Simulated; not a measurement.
# CHSi₂ (quartet): one geometry, many settings

What do other methods and options give for CHSi₂ (quartet) at this geometry, and how long do they take?

Method: the settings change from run to run; program: unnamed code, Gaussian basis.

27 further runs of the same task are left out: 1 for a known fault of the program, 11 that didn't finish, 15 set aside as unsound or not needed.

## (1) The geometry

The geometry is a PBE0/def2-TZVP stationary point (not a proven minimum).

4 atoms, charge 0, spin multiplicity 4.

Atoms are counted from 1 here; the program's logs count them from 0.

Bond lengths: C1–Si2 1.685 Å, C1–H4 1.075 Å, Si2–Si3 2.242 Å. Angles: Si2–C1–H4 180.0°, C1–Si2–Si3 180.0°.

## (2) BCCD(T)/cc-pVDZ

Input file in.yaml:

```yaml
crystal:
  periodic: [false, false, false]
  atoms:
    - {symbol: C, position_ang: [0.000000, 0.000000, 1.134195]}
    - {symbol: Si, position_ang: [0.000000, 0.000000, -0.550583]}
    - {symbol: Si, position_ang: [0.000000, 0.000000, -2.792583]}
    - {symbol: H, position_ang: [0.000000, 0.000000, 2.208970]}
basis:
  gaussian: {orbitals: cc-pVDZ}
magnetization: {spin_polarized: true, initial_magnetization: 3}
hamiltonian: {xc: {name: PBE0}}
correlation: {method: bccd_t, electrons: outside_noble_gas}
```

Launch:

```console
dft run in.yaml --threads 1 --pin off --events-out ev --progress --plain --max-ram 2393MiB
```

Output:

```text
Functional definition: PBE0
  name "PBE0"
  cite "Adamo & Barone, J. Chem. Phys. 110, 6158 (1999) doi:10.1063/1.478522"
  cite "Perdew, Burke & Ernzerhof, Phys. Rev. Lett. 77, 3865 (1996) doi:10.1103/PhysRevLett.77.3865"
  parent pbe
  parameter a = 0.25
  parameter kappa = 0.804
  parameter beta = 0.06672455060314922
  exchange = (1 - a)*pbe_x(kappa = kappa, mu = beta*pi^2/3) + a*exact_x
  correlation = pbe_c(beta = beta)
547 factors; integrals over basis functions are off by at most 9.3e-4 eV
mean field evaluation 1: about -16777.7014 eV, gradient 4.7e1 eV
mean field evaluation 2: about -16777.8145 eV, gradient 4.7e1 eV
mean field evaluation 4: about -16788.6232 eV, gradient 2.8e1 eV
mean field evaluation 8: about -16794.2885 eV, gradient 3.9e-1 eV
mean field evaluation 16: about -16794.3048 eV, gradient 1.2e-2 eV
mean field evaluation 32: about -16793.0116 eV, gradient 4.2e-2 eV
mean field evaluation 64: about -16765.0475 eV, gradient 2.8e1 eV
mean field -16794.30483047 eV, -617.1793189310 hartree, gradient 7.5e-6 eV, S^2 3.798311; 2 other end points of the search recorded, 0 dependent functions left out
11 core orbitals not correlated: weight in the atoms' cores, before any rotation towards them, 1.000 or more for the frozen orbitals, at most 0.000 for the correlated occupied ones
reference -16765.22036347 eV, -616.1104844829 hartree; 8, 5 occupied and 36, 39 virtual orbitals, 547 factors
second order -7.05301074 eV of doubles, -0.24500735 eV of singles
cycle   1  -7.65868796 eV  change   -3.6e-1 eV  update   9.6e-2
cycle   2  -7.91074336 eV  change   -2.5e-1 eV  update   3.4e-2
cycle   3  -8.00659429 eV  change   -9.6e-2 eV  update   1.8e-2
cycle   4  -8.01588461 eV  change   -9.3e-3 eV  update   8.5e-3
cycle   5  -8.01725646 eV  change   -1.4e-3 eV  update   5.5e-3
cycle   6  -8.01711031 eV  change    1.5e-4 eV  update   2.9e-3
cycle   7  -8.01671432 eV  change    4.0e-4 eV  update   1.6e-3
cycle   8  -8.01693036 eV  change   -2.2e-4 eV  update   9.4e-4
cycle   9  -8.01682293 eV  change    1.1e-4 eV  update   5.5e-4
cycle  10  -8.01671421 eV  change    1.1e-4 eV  update   2.9e-4
cycle  11  -8.01680705 eV  change   -9.3e-5 eV  update   1.2e-4
cycle  12  -8.01680561 eV  change    1.4e-6 eV  update   5.6e-5
cycle  13  -8.01683096 eV  change   -2.5e-5 eV  update   2.7e-5
cycle  14  -8.01682955 eV  change    1.4e-6 eV  update   1.5e-5
perturbative correction -0.39564568 eV, -0.0145397107 hartree
Total energy: -16773.63283871 eV, -616.4196372458 hartree
```

Run time: 7 s. Hardware: 1 thread of Arm Neoverse V2, shared host.

From the report: ⟨S²⟩ of the determinant 3.798 (pure quartet: 3.75); correlation -8.4125 eV; largest double amplitude 0.08.

## (3) BCCD on UHF/STO-3G

Changes to in.yaml since step 2:

```diff
@@ -8,5 +8,5 @@
 basis:
-  gaussian: {orbitals: cc-pVDZ}
+  gaussian: {orbitals: STO-3G, point_charges: [{charge: -0.50, position_ang: [3.011, 0.629, -0.214]}]}
 magnetization: {spin_polarized: true, initial_magnetization: 3}
-hamiltonian: {xc: {name: PBE0}}
-correlation: {method: bccd_t, electrons: outside_noble_gas}
+correlation: {method: bccd, electrons: valence}
+output: {forces: true}
```

Launched as before.

Output:

```text
Functional definition: HF
  name "HF"
  cite "Fock, Z. Phys. 61, 126 (1930) doi:10.1007/BF01340294"
  parent pbe
  exchange = exact_x
  correlation = 0
266 factors; integrals over basis functions are off by at most 2.4e-5 eV
mean field evaluation 1: about -16567.4323 eV, gradient 1.1e1 eV
mean field evaluation 2: about -16567.4508 eV, gradient 1.0e1 eV
mean field evaluation 4: about -16568.7908 eV, gradient 2.9e0 eV
mean field evaluation 8: about -16569.5009 eV, gradient 4.5e-1 eV
mean field evaluation 16: about -16567.4321 eV, gradient 1.1e1 eV
mean field evaluation 32: about -16568.1965 eV, gradient 4.1e0 eV
mean field evaluation 64: about -16569.3333 eV, gradient 3.1e-1 eV
mean field evaluation 96: about -16568.5402 eV, gradient 1.1e0 eV
mean field evaluation 128: about -16568.4923 eV, gradient 3.8e-1 eV
mean field evaluation 160: about -16568.5471 eV, gradient 8.7e-1 eV
mean field evaluation 192: about -16563.7405 eV, gradient 1.7e1 eV
mean field evaluation 224: about -16568.1688 eV, gradient 1.0e0 eV
mean field evaluation 256: about -16568.2389 eV, gradient 3.5e-1 eV
mean field -16569.50587567 eV, -608.9181097166 hartree, gradient 1.8e-6 eV, S^2 4.245543; 9 other end points of the search recorded, 0 dependent functions left out
determinant -16569.50587567 eV, -608.9181097166 hartree, with singles and doubles -16572.73245502 eV, -609.0366843205 hartree
determinant -16569.33230488 eV, -608.9117311076 hartree, with singles and doubles -16572.58870764 eV, -609.0314017018 hartree
determinant -16566.14197366 eV, -608.7944885976 hartree, with singles and doubles -16570.11317033 eV, -608.9404273835 hartree
determinant -16569.50587567 eV, -608.9181097166 hartree, with singles and doubles -16572.76300066 eV, -609.0378068521 hartree
determinant -16569.33230488 eV, -608.9117311076 hartree, with singles and doubles -16572.61865566 eV, -609.0325022710 hartree
11 core orbitals not correlated: weight in the atoms' cores, before any rotation towards them, 0.999 or more for the frozen orbitals, at most 0.000 for the correlated occupied ones
reference -16569.50587567 eV, -608.9181097166 hartree; 8, 5 occupied and 5, 8 virtual orbitals, 266 factors
second order -1.91054202 eV of doubles, -0.00000000 eV of singles
cycle   1  -3.28205033 eV  change   -2.5e-2 eV  update   5.2e-2
cycle   2  -3.25062038 eV  change    3.1e-2 eV  update   1.8e-2
cycle   3  -3.21849604 eV  change    3.2e-2 eV  update   1.1e-2
cycle   4  -3.20594861 eV  change    1.3e-2 eV  update   5.1e-3
cycle   5  -3.20549145 eV  change    4.6e-4 eV  update   2.6e-3
cycle   6  -3.20589636 eV  change   -4.0e-4 eV  update   1.7e-3
cycle   7  -3.20655472 eV  change   -6.6e-4 eV  update   1.0e-3
cycle   8  -3.20641938 eV  change    1.4e-4 eV  update   5.5e-4
cycle   9  -3.20624559 eV  change    1.7e-4 eV  update   2.8e-4
cycle  10  -3.20622513 eV  change    2.0e-5 eV  update   1.4e-4
cycle  11  -3.20622199 eV  change    3.1e-6 eV  update   7.9e-5
cycle  12  -3.20621574 eV  change    6.2e-6 eV  update   5.1e-5
cycle  13  -3.20622925 eV  change   -1.4e-5 eV  update   2.9e-5
cycle  14  -3.20625520 eV  change   -2.6e-5 eV  update   1.7e-5
cycle  15  -3.20627778 eV  change   -2.3e-5 eV  update   1.0e-5
cycle  16  -3.20628830 eV  change   -1.1e-5 eV  update   6.9e-6
cycle  17  -3.20629216 eV  change   -3.9e-6 eV  update   4.5e-6
cycle  18  -3.20629169 eV  change    4.7e-7 eV  update   3.0e-6
cycle  19  -3.20629175 eV  change   -6.5e-8 eV  update   2.4e-6
cycle  20  -3.20629351 eV  change   -1.8e-6 eV  update   1.7e-6
cycle  21  -3.20629359 eV  change   -7.8e-8 eV  update   1.1e-6
cycle  22  -3.20629413 eV  change   -5.4e-7 eV  update   7.6e-7
cycle  23  -3.20629337 eV  change    7.6e-7 eV  update   4.9e-7
cycle  24  -3.20629341 eV  change   -3.1e-8 eV  update   3.1e-7
cycle  25  -3.20629312 eV  change    2.8e-7 eV  update   2.0e-7
cycle  26  -3.20629286 eV  change    2.6e-7 eV  update   1.2e-7
cycle  27  -3.20629268 eV  change    1.8e-7 eV  update   7.1e-8
the calculation of the forces begins
Total energy: -16572.71216836 eV, -609.0359387993 hartree
Atom 0 at     0.000000     0.000000     1.134195 Å, force    -0.064619    -0.013499    -0.497298 eV/Å
Atom 1 at     0.000000     0.000000    -0.550583 Å, force     0.252342     0.052715    -1.322564 eV/Å
Atom 2 at     0.000000     0.000000    -2.792583 Å, force    -0.011767    -0.002458     0.810253 eV/Å
Atom 3 at     0.000000     0.000000     2.208970 Å, force     0.022103     0.004617     1.038887 eV/Å
Dipole moment:     0.083050     0.017349     0.272715 e Å
```

Wall time 1.6 s (1 thread of Arm Neoverse V2, shared host).

From the report: ⟨S²⟩ of the determinant 4.246 (pure quartet: 3.75); correlation -3.2063 eV; largest double amplitude 0.14.

## (4) MRCISD+Q(5,4)/6-31G

Input file in.yaml:

```yaml
crystal:
  periodic: [false, false, false]
  atoms:
    - {symbol: C, position_ang: [0.000000, 0.000000, 1.134195]}
    - {symbol: Si, position_ang: [0.000000, 0.000000, -0.550583]}
    - {symbol: Si, position_ang: [0.000000, 0.000000, -2.792583]}
    - {symbol: H, position_ang: [0.000000, 0.000000, 2.208970]}
basis:
  gaussian: {orbitals: 6-31G}
magnetization: {spin_polarized: false, initial_magnetization: 3}
correlation: {method: fic_mrcisd_q, electrons: valence, active_space: {window: {electrons: 5, orbitals: 4}}}
accuracy: high
scf: {lower_state_search: off}
```

The command is unchanged.

Output:

```text
Functional definition: HF
  name "HF"
  cite "Fock, Z. Phys. 61, 126 (1930) doi:10.1007/BF01340294"
  parent pbe
  exchange = exact_x
  correlation = 0
these checks for a lower state are left out or cut short: stability, starts, cluster_reference, orbital_swaps, neighbouring_geometries, increment
776 factors; integrals over basis functions are off by at most 3.7e-9 eV
mean field evaluation 1: about -16761.4282 eV, gradient 1.5e1 eV
mean field evaluation 2: about -16761.4325 eV, gradient 1.5e1 eV
mean field evaluation 4: about -16762.4439 eV, gradient 3.9e0 eV
mean field evaluation 8: about -16762.5758 eV, gradient 1.7e-1 eV
mean field -16762.57685526 eV, -616.0133373481 hartree, gradient 6.4e-8 eV, S^2 3.750000; 0 other end points of the search recorded, 0 dependent functions left out
reference -16762.57685526 eV, -616.0133373481 hartree; 19, 16 occupied and 18, 21 virtual orbitals, 776 factors
state -16762.57685526 eV, -616.0133373481 hartree
contracted CI cycle   1: correlation 0.00000000 eV, 0.0000000000 hartree, residual 1.43e1 eV
contracted CI cycle   2: correlation -4.17545594 eV, -0.1534451756 hartree, residual 2.86e0 eV
contracted CI cycle   3: correlation -4.41276988 eV, -0.1621663020 hartree, residual 9.68e-1 eV
contracted CI cycle   4: correlation -4.44174148 eV, -0.1632309888 hartree, residual 3.61e-1 eV
contracted CI cycle   5: correlation -4.44559591 eV, -0.1633726363 hartree, residual 1.25e-1 eV
contracted CI cycle   6: correlation -4.44604132 eV, -0.1633890048 hartree, residual 3.80e-2 eV
contracted CI cycle   7: correlation -4.44608277 eV, -0.1633905282 hartree, residual 1.43e-2 eV
contracted CI cycle   8: correlation -4.44608827 eV, -0.1633907301 hartree, residual 5.36e-3 eV
contracted CI cycle   9: correlation -4.44608910 eV, -0.1633907607 hartree, residual 1.90e-3 eV
contracted CI cycle  10: correlation -4.44608921 eV, -0.1633907649 hartree, residual 7.79e-4 eV
contracted CI cycle  11: correlation -4.44608923 eV, -0.1633907655 hartree, residual 2.56e-4 eV
contracted CI cycle  12: correlation -4.44608923 eV, -0.1633907656 hartree, residual 8.83e-5 eV
contracted CI cycle  13: correlation -4.44608923 eV, -0.1633907656 hartree, residual 3.17e-5 eV
contracted CI cycle  14: correlation -4.44608923 eV, -0.1633907656 hartree, residual 1.06e-5 eV
contracted CI cycle  15: correlation -4.44608923 eV, -0.1633907656 hartree, residual 3.30e-6 eV
state -16762.57685526 eV, -616.0133373481 hartree; corrected -16767.62468173 eV, -616.1988415493 hartree
WARN: 1 active orbitals are nearly empty or full. The corrections depend on them more than the energy does, and are more stable in an active space without them
Total energy: -16767.62468173 eV, -616.1988415493 hartree
Checks for a lower state left out: stability, starts, cluster_reference, orbital_swaps, neighbouring_geometries, increment
```

Run time: 1.1 s. Hardware: 1 thread of Arm Neoverse V2, shared host.

From the report: 2 determinants; active occupations 2.00, 1.00, 1.00, 1.00. 

(Part 1 of 2 ends here.)
